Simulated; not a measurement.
Question: Li (bcc (W type), space group No. 229) is relaxed with r²SCAN+D4 in a plane-wave PAW code. What lattice parameters of the conventional cell result?

Answer: a = 3.473 Å.

Measured, for comparison: a (Å) 3.449 [static lattice; 0 K; as given in Gábor I. Csonka, John P. Perdew, Adrienn Ruzsinszky et al., Physical Review B (2009), arXiv:0903.4037] against 3.473. The calculation is for a static lattice.

Space group Im-3m (bcc (W type)). The r²SCAN+D4 relaxation kept the symmetry of its start. The pairwise dispersion correction was not fitted to metals.

Potentials: the later of the program's two PAW sets.
